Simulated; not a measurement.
## How well does each level of theory give the band gap of B20 (FeSi-type) RuSi?

Reference value: 0.28 ± 0.03 eV (measured, temperature not stated, not corrected to a static lattice, resistivity; middle of the range; as tabulated in Tomczak (2018), arXiv:1802.07220).

```tsv
level (code)	value (eV)	cell (Å³/atom)	difference (eV)
LDA+SOC	0.14 (indirect)	13.03	-0.14
PBE+SOC	0.16 (indirect)	13.03	-0.12
PBE-D3(BJ)	0.25	12.85	-0.03
PBEsol-D3(BJ)	0.25	12.54	-0.03
rVV10	0.23	13.51	-0.05
r²SCAN+rVV10	0.30	12.93	+0.02
r²SCANh	0.72	13.03	+0.44
```

The reference is too small against the doubts on it for a ranking. Within the reference's own bar: r²SCAN+rVV10; at its lower edge, to the printed digits: PBE-D3(BJ) and PBEsol-D3(BJ).

Computed values are for a static lattice; measured ones hold zero-point and thermal shifts unless a correction is named. Levels without +SOC have no spin–orbit coupling; where heavier elements are present it shifts gaps, mostly down, and can invert bands.  Values are at the level's own equilibrium cell; LDA+SOC at the measured cell (atoms relaxed with PBEsol); PBE+SOC at the measured cell (atoms relaxed with PBEsol); r²SCANh at the measured cell (atoms relaxed with PBEsol). Cutoffs and k meshes differ between the levels. The program's density-functional and Hartree–Fock values are scalar-relativistic unless marked +SOC, with PAW data made under PBE.

Differences are worked out from the printed values.

The program is a quantum-chemistry and plane-wave code.
